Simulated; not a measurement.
1T (CdI2-type) PtS2: PBE at its full settings (plane-wave cutoff 520 eV, 12×12×8 k mesh (along the axes of the cell as run), Fermi–Dirac smearing 0.01 eV, scalar-relativistic PAW data made under PBE) and at cheaper ones, in a cell of 3 atoms with Γ-centred meshes.

| level and setting | lattice constant a (Å) | c axis length (Å) | bulk modulus (GPa) | band gap (eV) |
|---|---|---|---|---|
| PBE | 3.577 | 6.474 | 1.62 | 1.46 |
| PBE (2×2×2 k mesh) | 3.577 | ? | ? | 1.59 |
| PBE (4×4×4 k mesh) | 3.585 | 5.628 | 3.53 | 1.01 |
| PBE (6×6×6 k mesh) | 3.577 | 6.515 | 1.58 | 1.47 |
| PBE (Fermi-Dirac smearing of 0.3 eV) | 3.582 | 6.182 | 1.85 | 1.36 |

Q: Estimate the withheld entries.

A: 
- PBE (2×2×2 k mesh), c axis length (Å): 7.180
- PBE (2×2×2 k mesh), bulk modulus (GPa): 0.84

Largest shifts from the full settings: lattice constant a +0.22 % (PBE (4×4×4 k mesh)), against a difference of +0.99 % of the full result from the reference 3.542 Å (measured, temperature not stated, not corrected to a static lattice; as tabulated in Björkman (2014), arXiv:1406.2436); lattice parameter c -13.1 % (PBE (4×4×4 k mesh)), against a difference of +29 % of the full result from the reference 5.036 Å (measured, temperature not stated, zero-point anharmonic expansion removed (computed with revB86b-DF2); no thermal correction; as tabulated in Björkman (2014), arXiv:1406.2436); bulk modulus +118 % (PBE (4×4×4 k mesh)); band gap -0.45 eV (PBE (4×4×4 k mesh)).

The full settings aren't shown to be converged themselves.

Each row is at its own relaxed cell, so a gap follows the cell too.

Band edges were searched off the SCF mesh.

Spin–orbit coupling is included only where a level's name says +SOC; with heavier elements it mostly lowers gaps and can invert bands. Density-functional gaps are differences of (generalised) Kohn–Sham levels.

Caveats: for a layered or molecular solid the relaxed cell lies over 5 % above the published volume, where the minimum can be shallow (PBE, PBE (2×2×2 k mesh), PBE (4×4×4 k mesh), PBE (6×6×6 k mesh), PBE (Fermi-Dirac smearing of 0.3 eV)); the cell comes from a level without a dispersion term, which matters for the spacing of layers, chains or molecules (PBE, PBE (2×2×2 k mesh), PBE (4×4×4 k mesh), PBE (6×6×6 k mesh), PBE (Fermi-Dirac smearing of 0.3 eV)). The program's density-functional and Hartree–Fock values are scalar-relativistic unless marked +SOC, with PAW data made under PBE.

Run with cheap settings on purpose, which may leave them unconverged: PBE (2×2×2 k mesh), PBE (4×4×4 k mesh), PBE (6×6×6 k mesh), PBE (Fermi-Dirac smearing of 0.3 eV).
